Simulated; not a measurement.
# H2O (triplet): one geometry, many settings at distance H1–H2 along a hydrogen transfer = 1.186 Å

Aim: run H2O (triplet) at one geometry under a spread of methods and options, and see what each costs and gives.

The runs use an electronic-structure code, Gaussian basis; the settings change from run to run.

4 further runs of the same task are left out: 4 that didn't finish.

## (1) What is computed

The geometry derives from fragments relaxed apart (PBE0/def2-TZVP) and kept rigid, so it is no stationary point. A hydrogen atom is moved between rigid fragments.

3 atoms, charge 0, spin multiplicity 3.

Atoms are counted from 1 here; the program's logs count them from 0.

Bond lengths: H2–O3 1.063 Å.

## (2) MRCISD+Q(relaxed)(4,3)/6-31G*

in.yaml reads:

```yaml
crystal:
  periodic: [false, false, false]
  atoms:
    - {symbol: H, position_ang: [0.000000, 0.000000, -1.145000]}
    - {symbol: H, position_ang: [0.000000, 0.000000, 0.041000]}
    - {symbol: O, position_ang: [0.000000, 0.000000, 1.104000]}
basis:
  gaussian: {orbitals: "6-31G*"}
magnetization: {spin_polarized: false, initial_magnetization: 2}
correlation: {method: fic_mrcisd_q_relaxed, electrons: valence, active_space: {window: {electrons: 4, orbitals: 3}, states: [{multiplicity: 3, weights: [1, 0.5, 1]}], root: 1}}
```

On the command line:

```bash
$ dft run in.yaml --threads 1 --pin off --events-out ev --progress --plain --max-ram 2393MiB
```

The program printed:

```text
Functional definition: HF
  name "HF"
  cite "Fock, Z. Phys. 61, 126 (1930) doi:10.1007/BF01340294"
  parent pbe
  exchange = exact_x
  correlation = 0
280 factors; integrals over basis functions are off by at most 2.1e-7 eV
mean field evaluation 1: about -2063.2381 eV, gradient 1.2e1 eV
mean field evaluation 2: about -2063.2389 eV, gradient 1.2e1 eV
mean field evaluation 4: about -2063.9553 eV, gradient 2.5e0 eV
mean field evaluation 8: about -2063.9982 eV, gradient 4.1e-4 eV
mean field evaluation 16: about -2063.9982 eV, gradient 9.3e-5 eV
mean field -2063.99824266 eV, -75.8505363894 hartree, gradient 1.3e-6 eV, S^2 2.000000; 2 other end points of the search recorded, 0 dependent functions left out
reference -2063.99824266 eV, -75.8505363894 hartree; 6, 4 occupied and 13, 15 virtual orbitals, 280 factors
state -2063.13824098 eV, -75.8189319107 hartree
state -2063.07774498 eV, -75.8167087237 hartree
state -2060.77763974 eV, -75.7321814153 hartree
contracted CI cycle   1: correlation 0.00000000 eV, 0.0000000000 hartree, residual 2.17e1 eV
contracted CI cycle   2: correlation -4.85491137 eV, -0.1784147022 hartree, residual 3.71e0 eV
contracted CI cycle   3: correlation -5.08413015 eV, -0.1868383369 hartree, residual 1.10e0 eV
contracted CI cycle   4: correlation -5.10921424 eV, -0.1877601601 hartree, residual 3.56e-1 eV
contracted CI cycle   5: correlation -5.11215688 eV, -0.1878683002 hartree, residual 1.32e-1 eV
contracted CI cycle   6: correlation -5.11242312 eV, -0.1878780844 hartree, residual 3.71e-2 eV
contracted CI cycle   7: correlation -5.11244017 eV, -0.1878787111 hartree, residual 9.05e-3 eV
contracted CI cycle   8: correlation -5.11244115 eV, -0.1878787470 hartree, residual 1.88e-3 eV
contracted CI cycle   9: correlation -5.11244120 eV, -0.1878787487 hartree, residual 4.12e-4 eV
state -2063.13824098 eV, -75.8189319107 hartree; corrected -2068.71101484 eV, -76.0237275727 hartree
contracted CI cycle   1: correlation 0.00000000 eV, 0.0000000000 hartree, residual 2.18e1 eV
contracted CI cycle   2: correlation -4.89773328 eV, -0.1799883781 hartree, residual 3.78e0 eV
contracted CI cycle   3: correlation -5.13663209 eV, -0.1887677477 hartree, residual 1.12e0 eV
contracted CI cycle   4: correlation -5.16287493 eV, -0.1897321543 hartree, residual 3.63e-1 eV
contracted CI cycle   5: correlation -5.16595021 eV, -0.1898451687 hartree, residual 1.33e-1 eV
contracted CI cycle   6: correlation -5.16622289 eV, -0.1898551893 hartree, residual 3.72e-2 eV
contracted CI cycle   7: correlation -5.16623996 eV, -0.1898558169 hartree, residual 9.08e-3 eV
contracted CI cycle   8: correlation -5.16624094 eV, -0.1898558527 hartree, residual 1.94e-3 eV
contracted CI cycle   9: correlation -5.16624099 eV, -0.1898558546 hartree, residual 4.34e-4 eV
state -2063.07774498 eV, -75.8167087237 hartree; corrected -2068.71727554 eV, -76.0239576492 hartree
contracted CI cycle   1: correlation 0.00000000 eV, 0.0000000000 hartree, residual 2.02e1 eV
contracted CI cycle   2: correlation -4.08174242 eV, -0.1500012673 hartree, residual 3.84e0 eV
contracted CI cycle   3: correlation -4.30015135 eV, -0.1580276474 hartree, residual 1.16e0 eV
contracted CI cycle   4: correlation -4.32562064 eV, -0.1589636266 hartree, residual 4.24e-1 eV
contracted CI cycle   5: correlation -4.32866867 eV, -0.1590756396 hartree, residual 1.44e-1 eV
contracted CI cycle   6: correlation -4.32897341 eV, -0.1590868385 hartree, residual 3.39e-2 eV
contracted CI cycle   7: correlation -4.32899069 eV, -0.1590874737 hartree, residual 1.02e-2 eV
contracted CI cycle   8: correlation -4.32899248 eV, -0.1590875392 hartree, residual 3.48e-3 eV
contracted CI cycle   9: correlation -4.32899268 eV, -0.1590875468 hartree, residual 9.95e-4 eV
contracted CI cycle  10: correlation -4.32899270 eV, -0.1590875473 hartree, residual 2.92e-4 eV
state -2060.77763974 eV, -75.7321814153 hartree; corrected -2065.37670010 eV, -75.9011937661 hartree
Total energy: -2068.71727554 eV, -76.0239576492 hartree
```

Run time: 0.45 s. Hardware: 1 thread of Arm Neoverse V1, shared host.

From the report: 2 determinants; active occupations (of the averaged states) 1.40, 1.40, 1.20.

## (3) FCI states/STO-3G

in.yaml reads:

```yaml
crystal:
  periodic: [false, false, false]
  atoms:
    - {symbol: H, position_ang: [0.000000, 0.000000, -1.145000]}
    - {symbol: H, position_ang: [0.000000, 0.000000, 0.041000]}
    - {symbol: O, position_ang: [0.000000, 0.000000, 1.104000]}
basis:
  gaussian: {orbitals: STO-3G, fitting: {mean_field: def2-universal-jkfit}}
magnetization: {spin_polarized: false, initial_magnetization: 2}
correlation: {active_space: {window: {electrons: 10, orbitals: 7}, states: [{multiplicity: 3, weights: [1, 1, 1, 1, 1]}, {multiplicity: 5, weights: [1]}], fixed_orbitals: true}}
accuracy: high
scf: {lower_state_search: off}
```

The command is unchanged.

The program printed:

```text
Functional definition: HF
  name "HF"
  cite "Fock, Z. Phys. 61, 126 (1930) doi:10.1007/BF01340294"
  parent pbe
  exchange = exact_x
  correlation = 0
these checks for a lower state are left out or cut short: stability, starts, cluster_reference, orbital_swaps, neighbouring_geometries, increment
113 factors; integrals over basis functions are off by at most 6.4e-3 eV
mean field evaluation 1: about -2035.2847 eV, gradient 9.0e0 eV
mean field evaluation 2: about -2035.7555 eV, gradient 2.1e0 eV
mean field evaluation 4: about -2035.8385 eV, gradient 4.0e-1 eV
mean field evaluation 8: about -2035.8422 eV, gradient 7.0e-9 eV
mean field -2035.84221379 eV, -74.8158214132 hartree, gradient 7.0e-9 eV, S^2 2.000000; 0 other end points of the search recorded, 0 dependent functions left out
reference -2035.84221379 eV, -74.8158214132 hartree; 6, 4 occupied and 1, 3 virtual orbitals, 113 factors
state -2036.93584000 eV, -74.8560114353 hartree
state -2036.93584000 eV, -74.8560114353 hartree
state -2034.30580628 eV, -74.7593594789 hartree
state -2029.77421123 eV, -74.5928264324 hartree
state -2029.32315619 eV, -74.5762504653 hartree
state -2024.24057316 eV, -74.3894689842 hartree
Total energy: -2031.91923781 eV, -74.6716547052 hartree
Checks for a lower state left out: stability, starts, cluster_reference, orbital_swaps, neighbouring_geometries, increment
```

Wall time 0.06 s (1 thread of Arm Neoverse V1, shared host).

## (4) CCSD on UHF/def2-SVPD

in.yaml reads:

```yaml
crystal:
  periodic: [false, false, false]
  atoms:
    - {symbol: H, position_ang: [0.000000, 0.000000, -1.145000]}
    - {symbol: H, position_ang: [0.000000, 0.000000, 0.041000]}
    - {symbol: O, position_ang: [0.000000, 0.000000, 1.104000]}
basis:
  gaussian: {orbitals: def2-SVPD}
magnetization: {spin_polarized: true, initial_magnetization: 2}
correlation: {method: ccsd, electrons: valence}
```

Launched as before.

The program printed:

```text
Functional definition: HF
  name "HF"
  cite "Fock, Z. Phys. 61, 126 (1930) doi:10.1007/BF01340294"
  parent pbe
  exchange = exact_x
  correlation = 0
381 factors; integrals over basis functions are off by at most 1.5e-3 eV
mean field evaluation 1: about -2061.9418 eV, gradient 1.1e1 eV
mean field evaluation 2: about -2061.9431 eV, gradient 1.1e1 eV
mean field evaluation 4: about -2062.9131 eV, gradient 2.3e0 eV
mean field evaluation 8: about -2062.9777 eV, gradient 6.0e-3 eV
mean field evaluation 16: about -2062.9738 eV, gradient 3.0e-1 eV
mean field evaluation 32: about -2062.9124 eV, gradient 1.9e0 eV
mean field evaluation 64: about -2062.9777 eV, gradient 9.3e-3 eV
mean field -2062.97769667 eV, -75.8130320162 hartree, gradient 8.8e-6 eV, S^2 2.027276; 3 other end points of the search recorded, 0 dependent functions left out
determinant -2062.97769667 eV, -75.8130320162 hartree, with singles and doubles -2067.94097580 eV, -75.9954291600 hartree
determinant -2060.25527387 eV, -75.7129848237 hartree, with singles and doubles -2064.77336912 eV, -75.8790217615 hartree
1 core orbitals not correlated: weight in the atoms' cores, before any rotation towards them, 1.000 or more for the frozen orbitals, at most 0.000 for the correlated occupied ones
reference -2062.97769667 eV, -75.8130320162 hartree; 5, 3 occupied and 33, 35 virtual orbitals, 381 factors
second order -4.49569769 eV of doubles, -0.00000000 eV of singles
cycle   1  -4.95743979 eV  change   -1.6e-1 eV  update   2.0e-2
cycle   2  -4.97326901 eV  change   -1.6e-2 eV  update   5.9e-3
cycle   3  -4.97608662 eV  change   -2.8e-3 eV  update   3.1e-3
cycle   4  -4.97755495 eV  change   -1.5e-3 eV  update   8.9e-4
cycle   5  -4.97784921 eV  change   -2.9e-4 eV  update   3.5e-4
cycle   6  -4.97799632 eV  change   -1.5e-4 eV  update   1.5e-4
cycle   7  -4.97802069 eV  change   -2.4e-5 eV  update   6.3e-5
cycle   8  -4.97802711 eV  change   -6.4e-6 eV  update   2.5e-5
cycle   9  -4.97803367 eV  change   -6.6e-6 eV  update   1.0e-5
cycle  10  -4.97803572 eV  change   -2.0e-6 eV  update   4.0e-6
Total energy: -2067.95573239 eV, -75.9959714547 hartree
```

It took 0.75 s on 1 thread of Arm Neoverse V1, shared host.

From the report: ⟨S²⟩ of the determinant 2.027 (pure triplet: 2.00); correlation -4.9780 eV; T1 0.017; largest double amplitude 0.05.

## (5) CISD/6-31G

in.yaml reads:

```yaml
crystal:
  periodic: [false, false, false]
  atoms:
    - {symbol: H, position_ang: [0.000000, 0.000000, -1.145000]}
    - {symbol: H, position_ang: [0.000000, 0.000000, 0.041000]}
    - {symbol: O, position_ang: [0.000000, 0.000000, 1.104000]}
basis:
  gaussian: {orbitals: 6-31G}
magnetization: {spin_polarized: false, initial_magnetization: 2}
correlation: {active_space: {ras: {orbitals: [3, 2, 7], electrons: 8, max_holes: 2, max_particles: 2}, fixed_orbitals: true}}
scf: {lower_state_search: full}
output: {forces: true}
```

The command is unchanged.

The program printed:

```text
Functional definition: HF
  name "HF"
  cite "Fock, Z. Phys. 61, 126 (1930) doi:10.1007/BF01340294"
  parent pbe
  exchange = exact_x
  correlation = 0
139 factors; integrals over basis functions are off by at most 5.4e-4 eV
mean field evaluation 1: about -2062.8947 eV, gradient 1.2e1 eV
mean field evaluation 2: about -2062.8962 eV, gradient 1.2e1 eV
mean field evaluation 4: about -2063.5817 eV, gradient 2.5e0 eV
mean field evaluation 8: about -2063.6228 eV, gradient 3.1e-4 eV
mean field evaluation 16: about -2063.6228 eV, gradient 3.4e-2 eV
mean field evaluation 32: about -2063.6214 eV, gradient 4.2e-2 eV
mean field evaluation 64: about -2057.3799 eV, gradient 4.3e1 eV
mean field -2063.62278077 eV, -75.8367384195 hartree, gradient 3.0e-6 eV, S^2 2.000000; 6 other end points of the search recorded, 0 dependent functions left out
reference -2063.62278077 eV, -75.8367384195 hartree; 6, 4 occupied and 7, 9 virtual orbitals, 139 factors
state -2066.53078758 eV, -75.9436056988 hartree
the calculation of the forces begins
Total energy: -2066.53078758 eV, -75.9436056988 hartree
Atom 0 at     0.000000     0.000000    -1.145000 Å, force    -0.000000    -0.000000    -0.601721 eV/Å
Atom 1 at     0.000000     0.000000     0.041000 Å, force    -0.000000     0.000000     1.075397 eV/Å
Atom 2 at     0.000000     0.000000     1.104000 Å, force     0.000000    -0.000000    -0.473676 eV/Å
Dipole moment:    -0.000000     0.000000    -0.391418 e Å
```

Wall time 0.45 s (1 thread of Arm Neoverse V1, shared host).

From the report: 1,238 determinants.

## (6) CISD/cc-pVDZ

in.yaml reads:

```yaml
crystal:
  periodic: [false, false, false]
  atoms:
    - {symbol: H, position_ang: [0.000000, 0.000000, -1.145000]}
    - {symbol: H, position_ang: [0.000000, 0.000000, 0.041000]}
    - {symbol: O, position_ang: [0.000000, 0.000000, 1.104000]}
basis:
  gaussian: {orbitals: cc-pVDZ}
magnetization: {spin_polarized: false, initial_magnetization: 2}
correlation: {active_space: {ras: {orbitals: [3, 2, 18], electrons: 8, max_holes: 2, max_particles: 2}, fixed_orbitals: true}}
```

Launched as before.

The program printed:

```text
Functional definition: HF
  name "HF"
  cite "Fock, Z. Phys. 61, 126 (1930) doi:10.1007/BF01340294"
  parent pbe
  exchange = exact_x
  correlation = 0
215 factors; integrals over basis functions are off by at most 1.3e-3 eV
mean field evaluation 1: about -2063.6013 eV, gradient 1.2e1 eV
mean field evaluation 2: about -2063.6016 eV, gradient 1.2e1 eV
mean field evaluation 4: about -2064.3388 eV, gradient 2.6e0 eV
mean field evaluation 8: about -2064.3898 eV, gradient 5.6e-4 eV
mean field evaluation 16: about -2064.3898 eV, gradient 3.5e-5 eV
mean field -2064.38975274 eV, -75.8649241195 hartree, gradient 1.4e-6 eV, S^2 2.000000; 2 other end points of the search recorded, 0 dependent functions left out
reference -2064.38975274 eV, -75.8649241195 hartree; 6, 4 occupied and 18, 20 virtual orbitals, 215 factors
state -2069.15286117 eV, -76.0399651260 hartree
Total energy: -2069.15286117 eV, -76.0399651260 hartree
```

Run time: 0.63 s. Hardware: 1 thread of Arm Neoverse V1, shared host.

From the report: 7,214 determinants.

## (7) BCCD(T)/def2-mTZVP

in.yaml reads:

```yaml
crystal:
  periodic: [false, false, false]
  atoms:
    - {symbol: H, position_ang: [0.000000, 0.000000, -1.145000]}
    - {symbol: H, position_ang: [0.000000, 0.000000, 0.041000]}
    - {symbol: O, position_ang: [0.000000, 0.000000, 1.104000]}
basis:
  gaussian: {orbitals: def2-mTZVP}
magnetization: {spin_polarized: true, initial_magnetization: 2}
hamiltonian: {xc: {name: PBE}}
correlation: {method: bccd_t, electrons: valence}
```

Same command.

The program printed:

```text
Functional definition: PBE
  name "PBE"
  cite "Perdew, Burke & Ernzerhof, Phys. Rev. Lett. 77, 3865 (1996) doi:10.1103/PhysRevLett.77.3865"
  parent pbe
  parameter kappa = 0.804
  parameter beta = 0.06672455060314922
  exchange = pbe_x(kappa = kappa, mu = beta*pi^2/3)
  correlation = pbe_c(beta = beta)
284 factors; integrals over basis functions are off by at most 1.2e-3 eV
mean field evaluation 1: about -2071.2387 eV, gradient 2.1e1 eV
mean field evaluation 2: about -2071.2369 eV, gradient 2.1e1 eV
mean field evaluation 4: about -2072.4567 eV, gradient 7.2e0 eV
mean field evaluation 8: about -2072.8004 eV, gradient 1.0e-1 eV
mean field evaluation 16: about -2072.8005 eV, gradient 1.3e-6 eV
mean field evaluation 32: about -2072.8005 eV, gradient 1.3e-6 eV
mean field -2072.80049358 eV, -76.1740131445 hartree, gradient 1.3e-6 eV, S^2 2.005754; 4 other end points of the search recorded, 0 dependent functions left out
1 core orbitals not correlated: weight in the atoms' cores, before any rotation towards them, 1.000 or more for the frozen orbitals, at most 0.000 for the correlated occupied ones
reference -2064.85721246 eV, -75.8821029476 hartree; 5, 3 occupied and 24, 26 virtual orbitals, 284 factors
second order -4.74571508 eV of doubles, -0.26673277 eV of singles
cycle   1  -5.09357286 eV  change   -8.2e-2 eV  update   4.5e-2
cycle   2  -5.19536675 eV  change   -1.0e-1 eV  update   1.7e-2
cycle   3  -5.23666200 eV  change   -4.1e-2 eV  update   7.7e-3
cycle   4  -5.23812814 eV  change   -1.5e-3 eV  update   3.0e-3
cycle   5  -5.23813752 eV  change   -9.4e-6 eV  update   1.3e-3
cycle   6  -5.23813693 eV  change    5.9e-7 eV  update   4.2e-4
cycle   7  -5.23817905 eV  change   -4.2e-5 eV  update   1.6e-4
cycle   8  -5.23808044 eV  change    9.9e-5 eV  update   7.3e-5
cycle   9  -5.23803502 eV  change    4.5e-5 eV  update   3.1e-5
cycle  10  -5.23802493 eV  change    1.0e-5 eV  update   9.2e-6
cycle  11  -5.23802461 eV  change    3.2e-7 eV  update   3.6e-6
perturbative correction -0.11505525 eV, -0.0042282026 hartree
Total energy: -2070.21029233 eV, -76.0788250043 hartree
```

Wall time 1 s (1 thread of Arm Neoverse V1, shared host).

From the report: ⟨S²⟩ of the determinant 2.006 (pure triplet: 2.00); correlation -5.3531 eV; largest double amplitude 0.04.

(Continued in part 2 of 2.)
